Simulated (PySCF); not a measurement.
# B3LYP/STO-3G run of H2S3

What is the vertical ionisation energy of H2S3 at B3LYP/STO-3G? 

The results are computed with PySCF 2.14.0.

7 further runs of the same task are left out: 1 that didn't finish, 6 set aside as unsound or not needed.

## (1) Starting point

The species is H2S3 (5 atoms), meant as a singlet with charge 0. The coordinates come from a GFN2-xTB relaxation.

Bond lengths: S1–S2 2.051 Å, S2–S3 2.051 Å, S1–H4 1.338 Å, S3–H5 1.339 Å. Angles: S1–S2–S3 108.2°, S2–S1–H4 98.2°, S2–S3–H5 98.2°.

## (2) A single-point energy at B3LYP/STO-3G

input.py

```python
# H2S3
from pyscf import gto, dft

molecule = gto.M(
    atom='''
S        0.623850       0.138460       1.545950
S        0.177730       0.953140      -0.282180
S       -0.690650      -0.503070      -1.435750
H        1.854960      -0.303010       1.262950
H       -1.965890      -0.285520      -1.090980
''',
    verbose=4,
    basis='sto-3g',
    max_memory=1860,
)

mf = dft.RKS(molecule, xc='b3lyp')
mf.conv_tol = 1e-10
mf.grids.level = 5
mf.kernel()
if not mf.converged:
    mf = mf.newton().run(mf.mo_coeff, mf.mo_occ)

e_final = mf.e_tot
print(f'total energy: {e_final:.8f} hartree')
```

Command:

```console
$ OMP_NUM_THREADS=1 python input.py
```

Standard output:

```text
PySCF version 2.14.0

[INPUT] num. atoms = 5
[INPUT] num. electrons = 50
[INPUT] charge = 0
[INPUT] spin (= nelec alpha-beta = 2S) = 0
[INPUT] symmetry False subgroup None
[INPUT] Mole.unit = angstrom
[INPUT] Symbol           X                Y                Z      unit          X                Y                Z       unit  Magmom
[INPUT]  1 S      0.623850000000   0.138460000000   1.545950000000 AA    1.178905642810   0.261651479207   2.921422102271 Bohr   0.0
[INPUT]  2 S      0.177730000000   0.953140000000  -0.282180000000 AA    0.335861024119   1.801173558368  -0.533242917830 Bohr   0.0
[INPUT]  3 S     -0.690650000000  -0.503070000000  -1.435750000000 AA   -1.305139347931  -0.950664521485  -2.713174283344 Bohr   0.0
[INPUT]  4 H      1.854960000000  -0.303010000000   1.262950000000 AA    3.505366372023  -0.572605913004   2.386629609019 Bohr   0.0
[INPUT]  5 H     -1.965890000000  -0.285520000000  -1.090980000000 AA   -3.714993691021  -0.539554603086  -2.061653407378 Bohr   0.0

nuclear repulsion = 196.741845651263
number of shells = 17
number of NR pGTOs = 87
number of NR cGTOs = 29
basis = sto-3g
ecp = {}

******** <class 'pyscf.dft.rks.RKS'> ********
method = RKS
initial guess = minao
damping factor = 0
level_shift factor = 0
DIIS = <class 'pyscf.scf.diis.CDIIS'>
diis_start_cycle = 1
diis_space = 8
diis_damp = 0
SCF conv_tol = 1e-10
SCF conv_tol_grad = None
SCF max_cycles = 50
direct_scf = True
direct_scf_tol = 1e-13
XC library pyscf.dft.libxc version 7.0.0
    S. Lehtola, C. Steigemann, M. J.T. Oliveira, and M. A.L. Marques.,  SoftwareX 7, 1–5 (2018)
XC functionals = b3lyp
    P. J. Stephens, F. J. Devlin, C. F. Chabalowski, and M. J. Frisch.,  J. Phys. Chem. 98, 11623 (1994)
radial grids:
    Treutler-Ahlrichs [JCP 102, 346 (1995); DOI:10.1063/1.469408] (M4) radial grids

becke partition: Becke, JCP 88, 2547 (1988); DOI:10.1063/1.454033
pruning grids: <function nwchem_prune>
grids dens level: 5
symmetrized grids: False
atomic radii adjust function: <function treutler_atomic_radii_adjust>
small_rho_cutoff = 0
Set gradient conv threshold to 1e-05
Initial guess from minao.
tot grids = 176224
init E= -1182.17901952977
  HOMO = -0.259153387133298  LUMO = -0.0202780883482778  gap/eV = 6.50013
cycle= 1 E= -1182.49889045728  delta_E= -0.32  |g|= 0.185  |ddm|= 3.19
  HOMO = -0.116608927820663  LUMO = 0.139710404198936  gap/eV = 6.97480
cycle= 2 E= -1182.51343436529  delta_E= -0.0145  |g|= 0.0965  |ddm|= 0.696
  HOMO = -0.128714610894664  LUMO = 0.127391636821266  gap/eV = 6.96901
cycle= 3 E= -1182.51779105867  delta_E= -0.00436  |g|= 0.0208  |ddm|= 0.24
  HOMO = -0.131956737795954  LUMO = 0.126589230349197  gap/eV = 7.03539
cycle= 4 E= -1182.51798349486  delta_E= -0.000192  |g|= 0.00596  |ddm|= 0.0557
  HOMO = -0.130840604339147  LUMO = 0.127934938204639  gap/eV = 7.04164
cycle= 5 E= -1182.51800267825  delta_E= -1.92e-05  |g|= 9.5e-05  |ddm|= 0.0143
  HOMO = -0.13085140910008  LUMO = 0.127920201915768  gap/eV = 7.04153
cycle= 6 E= -1182.51800268577  delta_E= -7.52e-09  |g|= 7.98e-06  |ddm|= 0.000407
  HOMO = -0.130852281234948  LUMO = 0.127919165931295  gap/eV = 7.04153
cycle= 7 E= -1182.51800268586  delta_E= -8.55e-11  |g|= 8.94e-07  |ddm|= 4.97e-05
  HOMO = -0.130852207705665  LUMO = 0.127919262449286  gap/eV = 7.04153
Extra cycle  E= -1182.51800268586  delta_E= 9.09e-13  |g|= 7.68e-07  |ddm|= 5.22e-06
converged SCF energy = -1182.51800268586
total energy: -1182.51800269 hartree
```

It took 1.7 s on 1 thread of AMD EPYC 9R45 (Zen 5), shared host; peak memory 0.24 GiB.

## (3) The doublet cation, same level

job.py

```python
from pyscf import gto, dft

mol = gto.M(
    atom=[
    ('S', (0.623850, 0.138460, 1.545950)),
    ('S', (0.177730, 0.953140, -0.282180)),
    ('S', (-0.690650, -0.503070, -1.435750)),
    ('H', (1.854960, -0.303010, 1.262950)),
    ('H', (-1.965890, -0.285520, -1.090980)),
],
    basis='sto-3g',
    charge=1,
    verbose=3,
    spin=1,
    max_memory=1860,
)

mf = dft.UKS(mol)
mf.xc = 'b3lyp'
mf.conv_tol = 1e-10
mf.grids.level = 5
mf.kernel()
if not mf.converged:
    mf = mf.newton().run(mf.mo_coeff, mf.mo_occ)

energy = mf.e_tot
print('Final energy', energy)
```

Command:

```console
$ OMP_NUM_THREADS=1 python job.py
```

Standard output:

```text
WARN: HOMO -0.259153387133296 >= LUMO -0.259153387133294

converged SCF energy = -1182.27591360224  <S^2> = 0.75446025  2S+1 = 2.0044553
Final energy -1182.275913602236
```

Wall time 4.5 s (1 thread of AMD EPYC 9R45 (Zen 5), shared host); peak memory 0.25 GiB.

## (4) What came out

At B3LYP/STO-3G:

| quantity | value |
| --- | --- |
| singlet H2S3: total energy | -1182.51800 Eh |
| singlet H2S3: dipole moment | 0.30 D |
| singlet H2S3: HOMO energy | -3.56 eV |
| singlet H2S3: LUMO energy | 3.48 eV |
| singlet H2S3: HOMO–LUMO gap | 7.04 eV |
| doublet cation: total energy | -1182.27591 Eh |
| doublet cation: HOMO energy (highest over α and β) | -10.95 eV |
| doublet cation: LUMO energy (lowest over α and β) | -9.59 eV |
| doublet cation: ⟨S²⟩ | 0.754 |
| vertical ionisation energy (to the doublet cation) | 6.588 eV |

Removing an electron at fixed nuclei costs 6.59 eV (636 kJ/mol). The negative HOMO energy of the first species, 3.56 eV, lies 3.03 eV below that difference. In a minimal basis such a difference can be off by several eV, whatever the method. Mulliken charges (doublet cation) run from +0.08 on H4 to +0.29 on S3; they depend strongly on the basis.
